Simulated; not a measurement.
# AlH− (doublet): one geometry, many settings at distance Al1–H2 = 5.761 Å

Aim: run AlH− (doublet) at one geometry under a spread of methods and options, and see what each costs and gives.

Program: an electronic-structure code, Gaussian basis. Level of theory: the settings change from run to run. These are calculated values, not measurements.

19 further runs of the same task are left out: 11 that didn't finish, 8 set aside as unsound or not needed.

**1. The geometry**

The geometry derives from a PBE0/def2-TZVPD stationary point (not a proven minimum). One bond is set to the value named and the two fragments are kept rigid.

2 atoms, charge -1, spin multiplicity 2.

Atoms are counted from 1 here; the program's logs count them from 0.

No contacts short enough for the rule that draws bonds.

**2. BCCD(T) on UHF/STO-3G**

File in.yaml:

```yaml
crystal:
  periodic: [false, false, false]
  atoms:
    - {symbol: Al, position_ang: [0.000000, 0.000000, 0.000000]}
    - {symbol: H, position_ang: [0.000000, 0.000000, 5.761000]}
basis:
  gaussian: {orbitals: STO-3G}
total_charge: -1
magnetization: {spin_polarized: true, initial_magnetization: 1}
correlation: {method: bccd_t, electrons: all}
output: {forces: true}
```

Started as:

```sh
$ dft run in.yaml --threads 1 --pin off --events-out ev --progress --plain --max-ram 2393MiB
```

Output, cut to the lines that bear on the results:

```text
Functional definition: HF
  name "HF"
  cite "Fock, Z. Phys. 61, 126 (1930) doi:10.1007/BF01340294"
  parent pbe
[...]
98 factors; integrals over basis functions are off by at most 1.5e-6 eV
[...]
mean field -6504.01457440 eV, -239.0181270299 hartree, gradient 2.7e-7 eV, S^2 0.750134; 14 other end points of the search recorded, 0 dependent functions left out
determinant -6504.01457440 eV, -239.0181270299 hartree, with singles and doubles -6504.84731473 eV, -239.0487296724 hartree
determinant -6503.94750152 eV, -239.0156621469 hartree, with singles and doubles -6504.78345904 eV, -239.0463830193 hartree
determinant -6501.33705367 eV, -238.9197299579 hartree, with no singles and doubles
determinant -6501.33704975 eV, -238.9197298139 hartree, with no singles and doubles
determinant -6500.63339520 eV, -238.8938709860 hartree, with no singles and doubles
determinant -6500.63339471 eV, -238.8938709680 hartree, with no singles and doubles
determinant -6504.01457440 eV, -239.0181270299 hartree, with singles and doubles -6504.84733100 eV, -239.0487302705 hartree
determinant -6503.94750152 eV, -239.0156621469 hartree, with singles and doubles -6504.78340307 eV, -239.0463809621 hartree
reference -6504.01457440 eV, -239.0181270299 hartree; 8, 7 occupied and 2, 3 virtual orbitals, 98 factors
second order -0.53036161 eV of doubles, -0.00000000 eV of singles
cycle   1  -0.83272337 eV  change    3.3e-5 eV  update   4.4e-4
[...]
cycle  11  -0.83267087 eV  change    5.1e-8 eV  update   1.5e-8
perturbative correction -0.00463394 eV, -0.0001702942 hartree
[...]
Total energy: -6504.85187922 eV, -239.0488974143 hartree
Atom 0 at     0.000000     0.000000     0.000000 Å, force     0.000000     0.000000     0.017505 eV/Å
Atom 1 at     0.000000     0.000000     5.761000 Å, force    -0.000000    -0.000000    -0.017505 eV/Å
Dipole moment:    -0.000000    -0.000000    -5.304827 e Å
```

Wall time 0.39 s (1 thread of Arm Neoverse V2, shared host).

From the report: ⟨S²⟩ of the determinant 0.750 (pure doublet: 0.75); correlation -0.8373 eV; largest double amplitude 0.13.

**3. MRCISD+Q(1,8)/aug-cc-pVDZ**

File in.yaml:

```yaml
crystal:
  periodic: [false, false, false]
  atoms:
    - {symbol: Al, position_ang: [0.000000, 0.000000, 0.000000]}
    - {symbol: H, position_ang: [0.000000, 0.000000, 5.761000]}
basis:
  gaussian: {orbitals: aug-cc-pVDZ}
total_charge: -1
magnetization: {spin_polarized: false, initial_magnetization: 1}
correlation: {method: fic_mrcisd_q, electrons: outside_noble_gas, active_space: {window: {electrons: 1, orbitals: 8}}}
scf: {lower_state_search: off}
```

The command is unchanged.

Output, cut to the lines that bear on the results:

```text
Functional definition: HF
  name "HF"
  cite "Fock, Z. Phys. 61, 126 (1930) doi:10.1007/BF01340294"
  parent pbe
[...]
356 factors; integrals over basis functions are off by at most 4.4e-4 eV
[...]
mean field -6594.99126515 eV, -242.3614587488 hartree, gradient 2.6e-6 eV, S^2 0.750000; 0 other end points of the search recorded, 0 dependent functions left out
reference -6594.99126515 eV, -242.3614587488 hartree; 8, 7 occupied and 28, 29 virtual orbitals, 356 factors
state -6594.99126515 eV, -242.3614587488 hartree
contracted CI cycle   1: correlation 0.00000000 eV, 0.0000000000 hartree, residual 7.88e0 eV
contracted CI cycle   2: correlation -2.16167259 eV, -0.0794400025 hartree, residual 1.69e0 eV
contracted CI cycle   3: correlation -2.27029701 eV, -0.0834318764 hartree, residual 5.22e-1 eV
contracted CI cycle   4: correlation -2.28300234 eV, -0.0838987887 hartree, residual 1.77e-1 eV
contracted CI cycle   5: correlation -2.28451039 eV, -0.0839542083 hartree, residual 7.54e-2 eV
contracted CI cycle   6: correlation -2.28485771 eV, -0.0839669720 hartree, residual 5.00e-2 eV
contracted CI cycle   7: correlation -2.28504212 eV, -0.0839737490 hartree, residual 3.55e-2 eV
contracted CI cycle   8: correlation -2.28509808 eV, -0.0839758055 hartree, residual 1.11e-2 eV
contracted CI cycle   9: correlation -2.28510354 eV, -0.0839760062 hartree, residual 4.53e-3 eV
contracted CI cycle  10: correlation -2.28510448 eV, -0.0839760406 hartree, residual 1.92e-3 eV
contracted CI cycle  11: correlation -2.28510469 eV, -0.0839760484 hartree, residual 8.44e-4 eV
contracted CI cycle  12: correlation -2.28510472 eV, -0.0839760495 hartree, residual 3.00e-4 eV
state -6594.99126515 eV, -242.3614587488 hartree; corrected -6597.55463595 eV, -242.4556608881 hartree
WARN: 7 active orbitals are nearly empty or full. The corrections depend on them more than the energy does, and are more stable in an active space without them
Total energy: -6597.55463595 eV, -242.4556608881 hartree
Checks for a lower state left out: stability, starts, cluster_reference, orbital_swaps, neighbouring_geometries, increment
```

It took 1.4 s on 1 thread of Arm Neoverse V2, shared host.

From the report: 2 determinants; active occupations 1.00, 0.00, 0.00, 0.00, 0.00, 0.00, 0.00, 0.00. The report marks this result as in doubt.

**4. NEVPT2(5,4)/aug-cc-pVDZ**

File in.yaml:

```yaml
crystal:
  periodic: [false, false, false]
  atoms:
    - {symbol: Al, position_ang: [0.000000, 0.000000, 0.000000]}
    - {symbol: H, position_ang: [0.000000, 0.000000, 5.761000]}
basis:
  gaussian: {orbitals: aug-cc-pVDZ, point_charges: [{charge: 0.50, position_ang: [2.987, -0.989, 0.133]}]}
total_charge: -1
magnetization: {spin_polarized: false, initial_magnetization: 1}
correlation: {method: sc_nevpt2, electrons: outside_noble_gas, active_space: {window: {electrons: 5, orbitals: 4}, states: [{multiplicity: 2, weights: [1, 0.5, 1, 1]}, {multiplicity: 4, weights: [1]}]}}
scf: {lower_state_search: off}
```

Same command.

Output, cut to the lines that bear on the results:

```text
Functional definition: HF
  name "HF"
  cite "Fock, Z. Phys. 61, 126 (1930) doi:10.1007/BF01340294"
  parent pbe
[...]
582 factors; integrals over basis functions are off by at most 2.6e-7 eV
[...]
mean field -6596.72926397 eV, -242.4253290271 hartree, gradient 2.6e-6 eV, S^2 0.750000; 0 other end points of the search recorded, 0 dependent functions left out
reference -6596.72926397 eV, -242.4253290271 hartree; 8, 7 occupied and 28, 29 virtual orbitals, 582 factors
state -6598.01474527 eV, -242.4725695938 hartree
state -6597.85986397 eV, -242.4668778110 hartree
state -6597.36857621 eV, -242.4488233188 hartree
state -6596.24393947 eV, -242.4074936808 hartree
state -6598.01474527 eV, -242.4725695938 hartree; corrected -6599.06739687 eV, -242.5112538265 hartree
state -6597.85986397 eV, -242.4668778110 hartree; corrected -6598.90942569 eV, -242.5054484927 hartree
state -6597.36857621 eV, -242.4488233188 hartree; corrected -6598.48245712 eV, -242.4897576873 hartree
state -6596.24393947 eV, -242.4074936808 hartree; corrected -6597.36084501 eV, -242.4485392025 hartree
state -6597.99504713 eV, -242.4718457004 hartree
state -6597.99504713 eV, -242.4718457004 hartree; corrected -6599.04483269 eV, -242.5104246083 hartree
Total energy: -6598.53560990 eV, -242.4917110157 hartree
Checks for a lower state left out: stability, starts, cluster_reference, orbital_swaps, neighbouring_geometries, increment
```

It took 1.1 s on 1 thread of Arm Neoverse V2, shared host.

From the report: 24 determinants; active occupations (of the averaged states) 1.99, 1.13, 0.98, 0.90.

**5. MP2 on ROHF/cc-pVDZ**

File in.yaml:

```yaml
crystal:
  periodic: [false, false, false]
  atoms:
    - {symbol: Al, position_ang: [0.000000, 0.000000, 0.000000]}
    - {symbol: H, position_ang: [0.000000, 0.000000, 5.761000]}
basis:
  gaussian: {orbitals: cc-pVDZ}
total_charge: -1
magnetization: {spin_polarized: false, initial_magnetization: 1}
correlation: {method: mp2, electrons: outside_noble_gas}
```

Launched as before.

Output, cut to the lines that bear on the results:

```text
Functional definition: HF
  name "HF"
  cite "Fock, Z. Phys. 61, 126 (1930) doi:10.1007/BF01340294"
  parent pbe
[...]
225 factors; integrals over basis functions are off by at most 2.2e-4 eV
[...]
mean field -6593.98858955 eV, -242.3246110999 hartree, gradient 2.4e-6 eV, S^2 0.750000; 16 other end points of the search recorded, 0 dependent functions left out
[...]
unrestricted determinant -6594.95154144 eV, -242.3599989292 hartree, S^2 1.7585
5 core orbitals not correlated: weight in the atoms' cores, before any rotation towards them, 1.000 or more for the frozen orbitals, at most 0.000 for the correlated occupied ones
reference -6593.98858955 eV, -242.3246110999 hartree; 3, 2 occupied and 15, 16 virtual orbitals, 225 factors
second order -1.35682212 eV of doubles, -0.05177219 eV of singles
Total energy: -6595.39718385 eV, -242.3763759859 hartree
```

Wall time 0.27 s (1 thread of Arm Neoverse V2, shared host).

**6. MP2 on UHF/6-31G**

File in.yaml:

```yaml
crystal:
  periodic: [false, false, false]
  atoms:
    - {symbol: Al, position_ang: [0.000000, 0.000000, 0.000000]}
    - {symbol: H, position_ang: [0.000000, 0.000000, 5.761000]}
basis:
  gaussian: {orbitals: 6-31G, fitting: {mean_field: def2-universal-jkfit}}
total_charge: -1
magnetization: {spin_polarized: true, initial_magnetization: 1}
correlation: {method: mp2, electrons: valence}
output: {forces: true}
```

The command is unchanged.

Output, cut to the lines that bear on the results:

```text
Functional definition: HF
  name "HF"
  cite "Fock, Z. Phys. 61, 126 (1930) doi:10.1007/BF01340294"
  parent pbe
[...]
146 factors; integrals over basis functions are off by at most 2.2e-1 eV
[...]
mean field -6594.47362235 eV, -242.3424357267 hartree, gradient 2.1e-6 eV, S^2 1.749344; 17 other end points of the search recorded, 0 dependent functions left out
5 core orbitals not correlated: weight in the atoms' cores, before any rotation towards them, 1.000 or more for the frozen orbitals, at most 0.000 for the correlated occupied ones
reference -6594.47362235 eV, -242.3424357267 hartree; 3, 2 occupied and 7, 8 virtual orbitals, 146 factors
second order -0.41314818 eV of doubles, -0.00000000 eV of singles
[...]
Total energy: -6594.88677053 eV, -242.3576186423 hartree
Atom 0 at     0.000000     0.000000     0.000000 Å, force     0.000000    -0.000000     0.014667 eV/Å
Atom 1 at     0.000000     0.000000     5.761000 Å, force    -0.000000     0.000000    -0.014667 eV/Å
Dipole moment:    -0.000000     0.000000     0.386687 e Å
```

Run time: 0.21 s. Hardware: 1 thread of Arm Neoverse V2, shared host.

From the report: ⟨S²⟩ of the determinant 1.749 (pure doublet: 0.75). The determinant is far from a pure spin state, so its energy mixes those of several spin states (harmless only where they are near-degenerate, as at dissociation).

(Part 1 of 2 ends here.)
